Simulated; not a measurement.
# B₂H (doublet): from Hartree-Fock to the top rungs at distance B1–B2 = 2.092 Å, cc-pVDZ, part 2 of 2

Gaussian basis; cc-pVDZ, core rule «outside noble gas», up to 2 orbitals frozen. Earlier steps stand in the parts before.

### 11 CASSCF and MRCISD+Q, 3 electrons in 3 orbitals

in.yaml

```yaml
crystal:
  periodic: [false, false, false]
  atoms:
    - {symbol: B, position_ang: [0.000000, 0.000000, 0.304852]}
    - {symbol: B, position_ang: [0.000000, 0.000000, -1.787148]}
    - {symbol: H, position_ang: [0.000000, 0.000000, 1.482296]}
basis:
  gaussian: {orbitals: cc-pVDZ}
magnetization: {spin_polarized: false, initial_magnetization: 1}
correlation: {method: fic_mrcisd_q, electrons: outside_noble_gas, active_space: {window: {electrons: 3, orbitals: 3}}}
```

Launch:

```sh
> dft run in.yaml --threads 1 --pin off --events-out ev --progress --plain --max-ram 4096MiB --backend cpu
```

The program printed, shortened:

```text
Functional definition: HF
  name "HF"
  cite "Fock, Z. Phys. 61, 126 (1930) doi:10.1007/BF01340294"
  parent pbe
[...]
310 factors; integrals over basis functions are off by at most 8.6e-4 eV
[...]
mean field -1352.47694319 eV, -49.7026109204 hartree, gradient 3.8e-6 eV, S^2 0.750000; 9 other end points of the search recorded, 0 dependent functions left out
reference -1352.47694319 eV, -49.7026109204 hartree; 6, 5 occupied and 27, 28 virtual orbitals, 310 factors
state -1353.08101387 eV, -49.7248101086 hartree
contracted CI cycle   1: correlation 0.00000000 eV, 0.0000000000 hartree, residual 1.27e1 eV
contracted CI cycle   2: correlation -3.32957439 eV, -0.1223596019 hartree, residual 2.40e0 eV
contracted CI cycle   3: correlation -3.50225773 eV, -0.1287055978 hartree, residual 9.59e-1 eV
contracted CI cycle   4: correlation -3.52941743 eV, -0.1297036981 hartree, residual 3.95e-1 eV
[...]
contracted CI cycle   6: correlation -3.59682607 eV, -0.1321809202 hartree, residual 9.62e-2 eV
contracted CI cycle   7: correlation -3.59713438 eV, -0.1321922502 hartree, residual 4.95e-2 eV
contracted CI cycle   8: correlation -3.59721443 eV, -0.1321951921 hartree, residual 2.63e-2 eV
contracted CI cycle   9: correlation -3.59723730 eV, -0.1321960326 hartree, residual 1.35e-2 eV
contracted CI cycle  10: correlation -3.59724274 eV, -0.1321962323 hartree, residual 5.71e-3 eV
contracted CI cycle  11: correlation -3.59724357 eV, -0.1321962628 hartree, residual 2.10e-3 eV
contracted CI cycle  12: correlation -3.59724367 eV, -0.1321962667 hartree, residual 7.92e-4 eV
state -1352.97727663 eV, -49.7209978352 hartree; corrected -1356.99704108 eV, -49.8687214541 hartree
state -1352.97727663 eV, -49.7209978352 hartree; corrected -1356.99704108 eV, -49.8687214541 hartree
WARN: the results are in doubt because another end's mean lies 0.104 eV lower, and its corrected mean 0.005 eV higher
Total energy: -1356.99704108 eV, -49.8687214541 hartree
In doubt: another end's mean lies 0.104 eV lower, and its corrected mean 0.005 eV higher
```

It took 1.1 s on 1 thread of AMD EPYC 7R13, shared host.

From the report: 5 determinants; active occupations 1.95, 1.00, 0.05. Mind the lines of doubt at the end of the log.

### 12 CASSCF and NEVPT2, 3 electrons in 3 orbitals

in.yaml, as its differences from that of step 11:

```diff
@@ -9,2 +9,2 @@
 magnetization: {spin_polarized: false, initial_magnetization: 1}
-correlation: {method: fic_mrcisd_q, electrons: outside_noble_gas, active_space: {window: {electrons: 3, orbitals: 3}}}
+correlation: {method: sc_nevpt2, electrons: outside_noble_gas, active_space: {window: {electrons: 3, orbitals: 3}}}
```

Launched as before.

The program printed, shortened:

```text
Functional definition: HF
  name "HF"
  cite "Fock, Z. Phys. 61, 126 (1930) doi:10.1007/BF01340294"
  parent pbe
[...]
310 factors; integrals over basis functions are off by at most 8.6e-4 eV
[...]
mean field -1352.47694319 eV, -49.7026109204 hartree, gradient 3.8e-6 eV, S^2 0.750000; 9 other end points of the search recorded, 0 dependent functions left out
reference -1352.47694319 eV, -49.7026109204 hartree; 6, 5 occupied and 27, 28 virtual orbitals, 310 factors
state -1353.08101387 eV, -49.7248101086 hartree
state -1353.08101387 eV, -49.7248101086 hartree; corrected -1355.78026483 eV, -49.8240057517 hartree
state -1352.97727663 eV, -49.7209978352 hartree
state -1352.97727663 eV, -49.7209978352 hartree; corrected -1355.71237641 eV, -49.8215108984 hartree
state -1353.08101387 eV, -49.7248101086 hartree; corrected -1355.78026483 eV, -49.8240057517 hartree
[...]
Total energy: -1355.78026483 eV, -49.8240057517 hartree
```

It took 0.6 s on 1 thread of AMD EPYC 7R13, shared host.

From the report: 2 determinants; active occupations 1.90, 1.00, 0.10.

### 13 CASSCF and MRCISD+Q, 7 electrons in 9 orbitals

in.yaml, as its differences from that of step 12:

```diff
@@ -9,2 +9,2 @@
 magnetization: {spin_polarized: false, initial_magnetization: 1}
-correlation: {method: sc_nevpt2, electrons: outside_noble_gas, active_space: {window: {electrons: 3, orbitals: 3}}}
+correlation: {method: fic_mrcisd_q, electrons: outside_noble_gas, active_space: {window: {electrons: 7, orbitals: 9}, shells: [{species: B, l: s, shell: 2}, {species: B, l: p, shell: 2}, {species: H, l: s, shell: 1}]}}
```

Same command.

The program printed, shortened:

```text
Functional definition: HF
  name "HF"
  cite "Fock, Z. Phys. 61, 126 (1930) doi:10.1007/BF01340294"
  parent pbe
[...]
578 factors; integrals over basis functions are off by at most 1.1e-7 eV
[...]
mean field -1352.47694442 eV, -49.7026109656 hartree, gradient 3.8e-6 eV, S^2 0.750000; 9 other end points of the search recorded, 0 dependent functions left out
reference -1352.47694442 eV, -49.7026109656 hartree; 6, 5 occupied and 27, 28 virtual orbitals, 578 factors
state -1354.97297481 eV, -49.7943383906 hartree
contracted CI cycle   1: correlation 0.00000000 eV, 0.0000000000 hartree, residual 9.91e0 eV
contracted CI cycle   2: correlation -1.86541501 eV, -0.0685527371 hartree, residual 2.23e0 eV
contracted CI cycle   3: correlation -1.95261748 eV, -0.0717573690 hartree, residual 4.65e-1 eV
contracted CI cycle   4: correlation -1.95657833 eV, -0.0719029274 hartree, residual 1.17e-1 eV
contracted CI cycle   5: correlation -1.95681828 eV, -0.0719117456 hartree, residual 2.76e-2 eV
contracted CI cycle   6: correlation -1.95683101 eV, -0.0719122134 hartree, residual 6.41e-3 eV
contracted CI cycle   7: correlation -1.95683167 eV, -0.0719122376 hartree, residual 1.53e-3 eV
contracted CI cycle   8: correlation -1.95683171 eV, -0.0719122390 hartree, residual 4.01e-4 eV
state -1354.97297481 eV, -49.7943383906 hartree; corrected -1357.01746249 eV, -49.8694719270 hartree
Total energy: -1357.01746249 eV, -49.8694719270 hartree
Checks for a lower state left out: starts, orbital_swaps
```

Wall time 3.8 s (1 thread of AMD EPYC 7R13, shared host); peak memory 0.37 GiB.

From the report: 2,652 determinants; active occupations 1.98, 1.94, 1.86, 0.99, 0.08, 0.06, 0.06, 0.02, 0.02.

### 14 CASSCF and NEVPT2, 7 electrons in 9 orbitals

in.yaml

```yaml
crystal:
  periodic: [false, false, false]
  atoms:
    - {symbol: B, position_ang: [0.000000, 0.000000, 0.304852]}
    - {symbol: B, position_ang: [0.000000, 0.000000, -1.787148]}
    - {symbol: H, position_ang: [0.000000, 0.000000, 1.482296]}
basis:
  gaussian: {orbitals: cc-pVDZ}
magnetization: {spin_polarized: false, initial_magnetization: 1}
correlation: {method: sc_nevpt2, electrons: outside_noble_gas, active_space: {window: {electrons: 7, orbitals: 9}, shells: [{species: B, l: s, shell: 2}, {species: B, l: p, shell: 2}, {species: H, l: s, shell: 1}]}}
```

Same command.

The program printed, shortened:

```text
Functional definition: HF
  name "HF"
  cite "Fock, Z. Phys. 61, 126 (1930) doi:10.1007/BF01340294"
  parent pbe
[...]
578 factors; integrals over basis functions are off by at most 1.1e-7 eV
[...]
mean field -1352.47694442 eV, -49.7026109656 hartree, gradient 3.8e-6 eV, S^2 0.750000; 9 other end points of the search recorded, 0 dependent functions left out
reference -1352.47694442 eV, -49.7026109656 hartree; 6, 5 occupied and 27, 28 virtual orbitals, 578 factors
state -1354.97297481 eV, -49.7943383906 hartree
state -1354.97297481 eV, -49.7943383906 hartree; corrected -1356.44380198 eV, -49.8483902921 hartree
Total energy: -1356.44380198 eV, -49.8483902921 hartree
Checks for a lower state left out: starts, orbital_swaps
```

Wall time 2.4 s (1 thread of AMD EPYC 7R13, shared host).

From the report: 2,652 determinants; active occupations 1.98, 1.94, 1.86, 0.99, 0.08, 0.06, 0.06, 0.02, 0.02.

### 15 Full CI

in.yaml

```yaml
crystal:
  periodic: [false, false, false]
  atoms:
    - {symbol: B, position_ang: [0.000000, 0.000000, 0.304852]}
    - {symbol: B, position_ang: [0.000000, 0.000000, -1.787148]}
    - {symbol: H, position_ang: [0.000000, 0.000000, 1.482296]}
basis:
  gaussian: {orbitals: cc-pVDZ}
magnetization: {spin_polarized: false, initial_magnetization: 1}
correlation: {method: fci, electrons: outside_noble_gas}
```

Launch:

```sh
> dft run in.yaml --threads 2 --pin off --events-out ev --progress --plain --max-ram 24576MiB --backend cuda --devices 0, --max-vram 18GiB
```

The program printed, shortened:

```text
Functional definition: HF
  name "HF"
  cite "Fock, Z. Phys. 61, 126 (1930) doi:10.1007/BF01340294"
  parent pbe
[...]
578 factors; integrals over basis functions are off by at most 1.1e-7 eV
[...]
mean field -1352.47694442 eV, -49.7026109656 hartree, gradient 3.8e-6 eV, S^2 0.750000; 9 other end points of the search recorded, 0 dependent functions left out
[...]
determinant -1352.47694442 eV, -49.7026109656 hartree, with singles and doubles -1356.80890142 eV, -49.8618074491 hartree
determinant -1350.35320125 eV, -49.6245648436 hartree, with singles and doubles -1355.29336989 eV, -49.8061126925 hartree
unrestricted determinant -1352.76358587 eV, -49.7131448447 hartree, S^2 1.3049
2 core orbitals not correlated: weight in the atoms' cores, before any rotation towards them, 1.000 or more for the frozen orbitals, at most 0.000 for the correlated occupied ones
reference -1352.47694442 eV, -49.7026109656 hartree; 4, 3 occupied and 27, 28 virtual orbitals, 578 factors
state -1357.03021888 eV, -49.8699407158 hartree
Total energy: -1357.03021888 eV, -49.8699407158 hartree
```

Wall time 21 s (1 × H100 (card shared with other runs) with 2 threads of AMD EPYC 7R13, shared host); peak host memory 0.86 GiB.

From the report: 35,359,296 determinants, symmetry B1.

### 16 Natural occupations

Natural occupations of the FCI state about the gap (report; correlated orbitals 1 to 10): 1.954, 1.915, 1.842, 0.970, 0.074, 0.068, 0.065, 0.029, 0.018, 0.009. The count of effectively unpaired electrons, Σ n²(2 − n)², is 1.18; a single determinant of this spin has 1.

### 17 Misses and costs

The yardstick is full CI for this spin, exact in this basis with these frozen cores. Rows without a time come out of other runs: HF, MP2 and CCSD of CCSD(T), CCSDT of CCSDT(Q), CASSCF and MRCISD of the multireference runs.

Differences are taken before rounding.

```csv
method,energy from the lowest ROHF (kcal/mol),from FCI (kcal/mol),time
ROHF,0.00,+105.00,
UHF,-6.61,+98.39,
RMP2,-74.12,+30.88,
UMP2,-70.25,+34.76,
CISD,-93.25,+11.75,0.81 s
RCCSD,-99.89,+5.11,
UCCSD,-99.61,+5.39,
RCCSD(T),-103.43,+1.57,1.9 s
UCCSD(T),-103.16,+1.84,2.9 s
BCCD(T),-103.50,+1.50,1.8 s
RCCSDT,-104.72,+0.28,
UCCSDT,-104.67,+0.34,
RCCSDT(Q),-104.94,+0.06,5.5 s
UCCSDT(Q),-104.93,+0.07,11 s
RCCSDTQ,-104.99,+0.01,19 s (GPU)
UCCSDTQ,-104.98,+0.02,43 s (GPU)
CASSCF pair,-13.93,+91.07,
NEVPT2 pair,-76.18,+28.82,0.6 s
CASSCF valence,-57.56,+47.44,
NEVPT2 valence,-91.48,+13.52,2.4 s
MRCISD valence,-102.69,+2.32,
MRCISD+Q valence,-104.71,+0.29,3.8 s
FCI,-105.00,0,21 s (GPU)
```

Some runs used a GPU and others CPU threads alone; cost is compared among the CPU runs only.

Among the levels timed on like hardware, those that no quicker one beats, quickest first: NEVPT2 pair (0.6 s, +28.82 kcal/mol); CISD (0.81 s, +11.75 kcal/mol); BCCD(T) (1.8 s, +1.50 kcal/mol); MRCISD+Q valence (3.8 s, +0.29 kcal/mol); RCCSDT(Q) (5.5 s, +0.06 kcal/mol).

Not comparable, so not listed: CASSCF and MRCISD+Q, 3 electrons in 3 orbitals (they don't share determinant, frozen orbitals or solution with the rows shown, or repeat one).

### 18 Outcome

The summary covers parts 1 to 2.

| quantity | value |
| --- | --- |
| FCI from the ROHF energy | -4.5533 eV |
| RMP2 from FCI | +30.88 kcal/mol |
| UMP2 from FCI | +34.76 kcal/mol |
| RCCSD from FCI | +5.11 kcal/mol |
| RCCSD(T) from FCI | +1.57 kcal/mol |
| UCCSD(T) from FCI | +1.84 kcal/mol |
| RCCSDT(Q) from FCI | +0.06 kcal/mol |
| UCCSDT(Q) from FCI | +0.07 kcal/mol |
| NEVPT2 pair from FCI | +28.82 kcal/mol |
| NEVPT2 valence from FCI | +13.52 kcal/mol |
| MRCISD+Q valence from FCI | +0.29 kcal/mol |
| levels within 1 kcal/mol (43 meV) | RCCSDT, UCCSDT, RCCSDT(Q), UCCSDT(Q), RCCSDTQ, UCCSDTQ, MRCISD+Q valence |
| T1 diagnostic | 0.032 |
| effectively unpaired electrons | 1.18 |

RCCSD(T) lands +1.57 kcal/mol from the yardstick (1.5 % of the correlation energy). One determinant dominates. Of the multireference levels listed MRCISD+Q valence comes nearest in total energy (+0.29 kcal/mol), which doesn't show that its space is the better one. These misses are within one basis, not against nature; the frozen cores of restricted and unrestricted runs differ, which can shift their rows.

Levels on UHF freeze UHF's core orbitals, full CI those of ROHF, so the U rows can settle a little off it for that reason alone.


For cost: RCCSDT(Q) gets within 0.06 kcal/mol in 5.5 s; the quickest level in the cost chart, NEVPT2 pair, takes 0.6 s and misses by 28.82 kcal/mol.
